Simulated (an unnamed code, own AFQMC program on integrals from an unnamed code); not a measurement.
# BSi (doublet): AFQMC on the coupled-cluster ladder at distance Si1–B2 = 2.290 Å, 6-31G, part 2 of 4

unnamed code, Gaussian basis, and an in-house AFQMC program on its integrals; all values are calculated; 6-31G, frozen cores. Earlier steps stand in the parts before.

**11. B2PLYP (unrestricted)**

The input, in.yaml:

```yaml
crystal:
  periodic: [false, false, false]
  atoms:
    - {symbol: Si, position_ang: [0.000000, 0.000000, 0.000000]}
    - {symbol: B, position_ang: [0.000000, 0.000000, 2.290000]}
basis:
  gaussian: {orbitals: 6-31G}
magnetization: {spin_polarized: true, initial_magnetization: 1}
hamiltonian: {xc: {name: B2PLYP}}
correlation: {electrons: outside_noble_gas}
```

The run is started by

```
dft run in.yaml --threads 1 --pin off --events-out ev --progress --plain --max-ram 8192MiB --backend cpu
```

The program printed, cut to the lines that bear on the results:

```text
Functional definition: B2PLYP
  name "B2PLYP"
  cite "Grimme, J. Chem. Phys. 124, 034108 (2006) doi:10.1063/1.2148954"
  cite "Becke, Phys. Rev. A 38, 3098 (1988) doi:10.1103/PhysRevA.38.3098"
  cite "Lee, Yang & Parr, Phys. Rev. B 37, 785 (1988) doi:10.1103/PhysRevB.37.785"
[...]
266 factors; integrals over basis functions are off by at most 1.1e-4 eV
[...]
mean field -8541.17841545 eV, -313.8825173493 hartree, gradient 7.4e-6 eV, S^2 1.776284; 9 other end points of the search recorded, 0 dependent functions left out
6 core orbitals not correlated: weight in the atoms' cores, before any rotation towards them, 1.000 or more for the frozen orbitals, at most 0.000 for the correlated occupied ones
reference -8541.17853089 eV, -313.8825215915 hartree; 4, 3 occupied and 12, 13 virtual orbitals, 266 factors
second order -2.48844121 eV of doubles, -0.00000000 eV of singles
Total energy: -8541.85041002 eV, -313.9072126940 hartree
```

It took 2.4 s on 1 thread of AMD EPYC 7R13 (Zen 3), shared host; peak memory 1.5 GiB.

From the report: ⟨S²⟩ of the determinant 1.776 (pure doublet: 0.75). The determinant is far from a pure spin state, so its energy mixes those of several spin states (harmless only where they are near-degenerate, as at dissociation).

**12. CCSDT(Q) on ROHF**

The input, in.yaml:

```yaml
crystal:
  periodic: [false, false, false]
  atoms:
    - {symbol: Si, position_ang: [0.000000, 0.000000, 0.000000]}
    - {symbol: B, position_ang: [0.000000, 0.000000, 2.290000]}
basis:
  gaussian: {orbitals: 6-31G}
magnetization: {spin_polarized: false, initial_magnetization: 1}
correlation: {method: ccsdt_q, electrons: outside_noble_gas}
```

The run is started by

```
dft run in.yaml --threads 1 --pin off --events-out ev --progress --plain --max-ram 24576MiB --backend cuda --devices 0, --max-vram 18GiB
```

The program printed, cut to the lines that bear on the results:

```text
Functional definition: HF
  name "HF"
  cite "Fock, Z. Phys. 61, 126 (1930) doi:10.1007/BF01340294"
  parent pbe
[...]
451 factors; integrals over basis functions are off by at most 9.5e-8 eV
[...]
mean field -8526.80775211 eV, -313.3544052120 hartree, gradient 2.4e-6 eV, S^2 0.750000; 16 other end points of the search recorded, 0 dependent functions left out
[...]
reference -8526.50044404 eV, -313.3431118488 hartree; 4, 3 occupied and 12, 13 virtual orbitals, 451 factors
second order -2.13663641 eV of doubles, -0.05966643 eV of singles
cycle   1  -2.61033013 eV  change   -4.1e-1 eV  update   1.4e-1
[...]
cycle  15  -3.33801370 eV  change   -1.7e-7 eV  update   2.8e-7
perturbative correction -0.03805519 eV, -0.0013985023 hartree
Total energy: -8529.87651292 eV, -313.4671800919 hartree
```

It took 13 s on 1 × NVIDIA H100 80GB HBM3 with 1 thread of AMD EPYC 7R13 (Zen 3), shared host; peak host memory 1.5 GiB.

From the report: correlation -3.3761 eV; T1 0.068; largest double amplitude 0.45.

**13. CCSDTQ on ROHF**

in.yaml, as its differences from that of step 12:

```diff
@@ -8,2 +8,2 @@
 magnetization: {spin_polarized: false, initial_magnetization: 1}
-correlation: {method: ccsdt_q, electrons: outside_noble_gas}
+correlation: {method: ccsdtq, electrons: outside_noble_gas}
```

Same command.

The program printed, cut to the lines that bear on the results:

```text
Functional definition: HF
  name "HF"
  cite "Fock, Z. Phys. 61, 126 (1930) doi:10.1007/BF01340294"
  parent pbe
[...]
451 factors; integrals over basis functions are off by at most 9.5e-8 eV
[...]
mean field -8526.80775211 eV, -313.3544052120 hartree, gradient 2.4e-6 eV, S^2 0.750000; 16 other end points of the search recorded, 0 dependent functions left out
[...]
determinant -8526.80775211 eV, -313.3544052120 hartree, with singles and doubles -8529.45292965 eV, -313.4516136938 hartree
[...]
reference -8526.50044404 eV, -313.3431118488 hartree; 4, 3 occupied and 12, 13 virtual orbitals, 451 factors
second order -2.13663641 eV of doubles, -0.05966643 eV of singles
cycle   1  -2.61033014 eV  change   -4.1e-1 eV  update   1.4e-1
[...]
cycle  43  -3.40349685 eV  change    3.7e-8 eV  update   7.1e-7
WARN: these amplitudes may be one of several solutions (largest doubles amplitude 0.94, level shift 0.00 eV)
Total energy: -8529.90394089 eV, -313.4681880511 hartree
```

Wall time 16 s (1 × NVIDIA H100 80GB HBM3 with 1 thread of AMD EPYC 7R13 (Zen 3), shared host); peak host memory 1.5 GiB.

From the report: correlation -3.4035 eV; T1 0.066; largest double amplitude 0.94. The report flags that the cluster equations may have other roots.

**14. Phaseless AFQMC, CISD trial on ROHF**

It reads the integrals that the CCSD(T) run on this determinant wrote.

The run is started by

```
afqmc ham --method phaseless --trial cisd --walkers 4000 --populations 20 --least-time 60 --time-step 0.005 --steps-per-block 50 --equilibration-blocks 28 --max-blocks 4000 --target-error 0.00016 --factor-cut 1e-05 --start spin_pure --seed 8963 --release-times 0.24,0.51,0.99,1.62,2.4 --release-step 0.03 --release-every 3 --taylor-order 6
```

The program printed:

```text
orbitals 16  electrons 4 3  factors 89 of 266
reference energy -313.34311078 Eh
CCSD correlation -0.11440577 Eh in 20 cycles, weight of the determinant in the CISD state 0.7998
energy of the start -313.457518 Eh
 block  time / (1/Eh)  mean weight  energy / Eh
     1     0.250  1.0000  -313.456747
     2     0.500  0.9999  -313.456882
     3     0.750  0.9999  -313.457273
     4     1.000  1.0000  -313.457789
     5     1.250  1.0002  -313.458537
     6     1.500  0.9999  -313.459166
     7     1.750  1.0000  -313.459993
     8     2.000  1.0001  -313.460433
     9     2.250  1.0001  -313.460727
    10     2.500  1.0000  -313.461245
    11     2.750  1.0001  -313.461760
    13     3.250  1.0000  -313.462238
    15     3.750  1.0000  -313.462878
    17     4.250  0.9999  -313.462775
    19     4.750  1.0000  -313.463147
    21     5.250  0.9999  -313.463209
    23     5.750  1.0000  -313.463481
    25     6.250  1.0000  -313.463847
    27     6.750  1.0000  -313.463447
    29     7.250  1.0001  -313.463630
    31     7.750  1.0000  -313.463460
    33     8.250  0.9998  -313.463110
    35     8.750  1.0000  -313.463672
    37     9.250  1.0000  -313.463839
    39     9.750  0.9999  -313.464887
    41    10.250  1.0000  -313.464271
    43    10.750  0.9998  -313.463994
    45    11.250  0.9999  -313.463433
    47    11.750  0.9999  -313.462944
    49    12.250  1.0000  -313.463262
    51    12.750  0.9999  -313.463942
    53    13.250  0.9999  -313.463560
    55    13.750  0.9999  -313.463844
    57    14.250  1.0000  -313.463678
    59    14.750  1.0000  -313.464005
    61    15.250  0.9998  -313.464477
    63    15.750  1.0001  -313.463497
    65    16.250  1.0001  -313.463323
    67    16.750  1.0000  -313.463639
    69    17.250  1.0001  -313.463090
    71    17.750  1.0001  -313.463152
    73    18.250  0.9999  -313.463462
    75    18.750  1.0000  -313.463310
    77    19.250  1.0000  -313.462915
    79    19.750  1.0001  -313.463396
    81    20.250  1.0001  -313.463071
    83    20.750  1.0002  -313.463618
    85    21.250  1.0000  -313.464254
    87    21.750  1.0000  -313.463471
    89    22.250  0.9996  -313.463280
    91    22.750  1.0001  -313.463095
    93    23.250  0.9999  -313.463248
    95    23.750  0.9996  -313.463773
    97    24.250  1.0001  -313.463724
error from the spread of 20 populations
released: time / (1/Eh)  energy / Eh  error  mean overlap
  0.24  -313.463725  0.000184  1.0004
  0.51  -313.464057  0.000174  0.9977
  0.99  -313.464383  0.000153  0.9977
  1.62  -313.464873  0.000145  0.9962
  2.40  -313.465080  0.000193  0.9957
energy -313.463588 +/- 0.000159 Eh
```

Energy -8529.7788 ± 0.0043 eV. Caveats: constraint bias not in the error.

**15. Phaseless AFQMC, single-determinant trial on ROHF**

It reads the integrals that the CCSD(T) run on this determinant wrote.

The run is started by

```
afqmc ham --method phaseless --trial hf --walkers 4000 --populations 20 --least-time 40 --time-step 0.005 --steps-per-block 20 --equilibration-blocks 112 --max-blocks 4000 --target-error 0.0008 --factor-cut 1e-05 --start spin_pure --seed 2458 --taylor-order 6
```

The program printed:

```text
orbitals 16  electrons 4 3  factors 89 of 266
reference energy -313.34311078 Eh
CCSD correlation -0.11440577 Eh in 20 cycles, weight of the determinant in the CISD state 0.7998
energy of the start -313.343111 Eh
 block  time / (1/Eh)  mean weight  energy / Eh
     1     0.100  1.0002  -313.352510
     2     0.200  1.0003  -313.361117
     3     0.300  1.0003  -313.368724
     4     0.400  1.0004  -313.375339
     5     0.500  1.0004  -313.381371
     6     0.600  1.0003  -313.387385
     7     0.700  1.0004  -313.392337
     8     0.800  1.0003  -313.397125
     9     0.900  1.0003  -313.401811
    10     1.000  1.0003  -313.406186
    13     1.300  1.0001  -313.415375
    17     1.700  1.0002  -313.424254
    21     2.100  1.0002  -313.433013
    25     2.500  0.9999  -313.438594
    29     2.900  1.0001  -313.441864
    33     3.300  1.0001  -313.445068
    37     3.700  0.9998  -313.447034
    41     4.100  1.0002  -313.449291
    45     4.500  0.9999  -313.449627
    49     4.900  0.9999  -313.450990
    53     5.300  1.0001  -313.450881
    57     5.700  1.0000  -313.452635
    61     6.100  1.0001  -313.455331
    65     6.500  1.0002  -313.459281
    69     6.900  0.9999  -313.459015
    73     7.300  1.0002  -313.458625
    77     7.700  0.9997  -313.454765
    81     8.100  1.0000  -313.456139
    85     8.500  1.0000  -313.455916
    89     8.900  0.9999  -313.457703
    93     9.300  0.9998  -313.457983
    97     9.700  0.9999  -313.453526
   101    10.100  1.0000  -313.457774
   105    10.500  1.0001  -313.460872
   109    10.900  0.9998  -313.460088
   113    11.300  0.9998  -313.456864
   117    11.700  0.9999  -313.457392
   121    12.100  1.0001  -313.457736
   125    12.500  1.0001  -313.459047
   129    12.900  1.0001  -313.459661
   133    13.300  1.0000  -313.460506
   137    13.700  0.9999  -313.456813
   141    14.100  0.9998  -313.456941
   145    14.500  0.9998  -313.454483
   149    14.900  1.0000  -313.452431
   153    15.300  0.9999  -313.455383
   157    15.700  1.0000  -313.458131
   161    16.100  0.9997  -313.455319
   165    16.500  1.0000  -313.453258
   169    16.900  0.9998  -313.453905
   173    17.300  1.0000  -313.453063
   177    17.700  0.9999  -313.452538
   181    18.100  1.0001  -313.451545
   185    18.500  1.0000  -313.451526
   189    18.900  1.0002  -313.457329
error from the spread of 20 populations
energy -313.455679 +/- 0.000717 Eh
```

Energy -8529.5635 ± 0.0195 eV. Caveats: constraint bias not in the error.

**16. Free-projection AFQMC, CISD trial on ROHF**

It reads the integrals that the CCSD(T) run on this determinant wrote.

The run is started by

```
afqmc ham --method free --trial cisd --walkers 4000 --time-step 0.03 --max-blocks 4000 --target-error 0.00032 --factor-cut 1e-05 --seed 6578 --times 0,0.3,0.6,1.2,1.8,2.4,3.6,4.8,6 --taylor-order 8
```

The program printed:

```text
orbitals 16  electrons 4 3  factors 89 of 266
reference energy -313.34311078 Eh
CCSD correlation -0.11440577 Eh in 20 cycles, weight of the determinant in the CISD state 0.7998
repeat  energy at the last time / Eh  error
    10  -313.465619  0.000198
    20  -313.465501  0.000130
    30  -313.465537  0.000110
time / (1/Eh)  energy / Eh  error  mean overlap
  0.00  -313.457500  0.000027  1.2502
  0.30  -313.459768  0.000041  1.2505
  0.60  -313.461216  0.000037  1.2517
  1.20  -313.462914  0.000041  1.2552
  1.80  -313.463706  0.000040  1.2602
  2.40  -313.464270  0.000066  1.2651
  3.60  -313.464974  0.000060  1.2757
  4.80  -313.465329  0.000074  1.2906
  6.00  -313.465559  0.000109  1.3015
energy -313.465559 +/- 0.000109 Eh
```

Energy -8529.8324 ± 0.0030 eV. The run doesn't count as converged. Caveats: remainder of the start not in the error; start not forgotten.

**17. CCSD(T) on UHF**

The input, in.yaml:

```yaml
crystal:
  periodic: [false, false, false]
  atoms:
    - {symbol: Si, position_ang: [0.000000, 0.000000, 0.000000]}
    - {symbol: B, position_ang: [0.000000, 0.000000, 2.290000]}
basis:
  gaussian: {orbitals: 6-31G}
magnetization: {spin_polarized: true, initial_magnetization: 1}
correlation: {method: ccsd_t, electrons: outside_noble_gas, hamiltonian_folder: ham}
```

The run is started by

```
dft run in.yaml --threads 1 --pin off --events-out ev --progress --plain --max-ram 24576MiB --backend cuda --devices 0, --max-vram 18GiB
```

The program printed, cut to the lines that bear on the results:

```text
Functional definition: HF
  name "HF"
  cite "Fock, Z. Phys. 61, 126 (1930) doi:10.1007/BF01340294"
  parent pbe
[...]
266 factors; integrals over basis functions are off by at most 1.1e-4 eV
[...]
mean field -8527.63828910 eV, -313.3849268836 hartree, gradient 1.6e-6 eV, S^2 1.802932; 27 other end points of the search recorded, 0 dependent functions left out
determinant -8527.63828910 eV, -313.3849268836 hartree, with singles and doubles -8530.08979983 eV, -313.4750182413 hartree
[...]
reference -8527.63828910 eV, -313.3849268836 hartree; 4, 3 occupied and 12, 13 virtual orbitals, 266 factors
second order -1.52260767 eV of doubles, -0.00000000 eV of singles
cycle   1  -2.49100718 eV  change    1.6e-6 eV  update   3.0e-6
perturbative correction -0.18564571 eV, -0.0068223541 hartree
WARN: the results are in doubt because among natural orbitals full CI differs from the method by +0.547 eV
Total energy: -8530.31494199 eV, -313.4832920629 hartree
In doubt: among natural orbitals full CI differs from the method by +0.547 eV
```

Wall time 19 s (1 × NVIDIA H100 80GB HBM3 with 1 thread of AMD EPYC 7R13 (Zen 3), shared host); peak host memory 1.5 GiB.

From the report: ⟨S²⟩ of the determinant 1.803 (pure doublet: 0.75); correlation -2.6767 eV; T1 0.066; largest double amplitude 0.20. The determinant is far from a pure spin state, so its energy mixes those of several spin states (harmless only where they are near-degenerate, as at dissociation). The program marks this result as in doubt; its last lines say why.

This run also writes the integrals to the folder ham.

**18. CCSDT(Q) on UHF**

in.yaml, as its differences from that of step 17:

```diff
@@ -8,2 +8,2 @@
 magnetization: {spin_polarized: true, initial_magnetization: 1}
-correlation: {method: ccsd_t, electrons: outside_noble_gas, hamiltonian_folder: ham}
+correlation: {method: ccsdt_q, electrons: outside_noble_gas}
```

Launched as before.

The program printed, cut to the lines that bear on the results:

```text
Functional definition: HF
  name "HF"
  cite "Fock, Z. Phys. 61, 126 (1930) doi:10.1007/BF01340294"
  parent pbe
[...]
451 factors; integrals over basis functions are off by at most 9.5e-8 eV
[...]
mean field -8527.63833806 eV, -313.3849286830 hartree, gradient 1.8e-6 eV, S^2 1.802933; 28 other end points of the search recorded, 0 dependent functions left out
determinant -8527.63833806 eV, -313.3849286830 hartree, with singles and doubles -8530.08984933 eV, -313.4750200604 hartree
[...]
second order -1.52262804 eV of doubles, -0.00000000 eV of singles
cycle   1  -1.94982973 eV  change   -4.3e-1 eV  update   1.0e-1
[...]
cycle  31  -2.99555077 eV  change   -5.5e-7 eV  update   5.2e-7
perturbative correction -0.14689022 eV, -0.0053981162 hartree
WARN: the results are in doubt because among natural orbitals full CI differs from the method by +0.947 eV
Total energy: -8530.78077905 eV, -313.5004112594 hartree
In doubt: among natural orbitals full CI differs from the method by +0.947 eV
```

It took 22 s on 1 × NVIDIA H100 80GB HBM3 with 1 thread of AMD EPYC 7R13 (Zen 3), shared host; peak host memory 1.5 GiB.

From the report: ⟨S²⟩ of the determinant 1.803 (pure doublet: 0.75); correlation -3.1424 eV; T1 0.078; largest double amplitude 0.69. The determinant is far from a pure spin state, so its energy mixes those of several spin states (harmless only where they are near-degenerate, as at dissociation). The program marks this result as in doubt; its last lines say why.

[end of part 2 of 4]
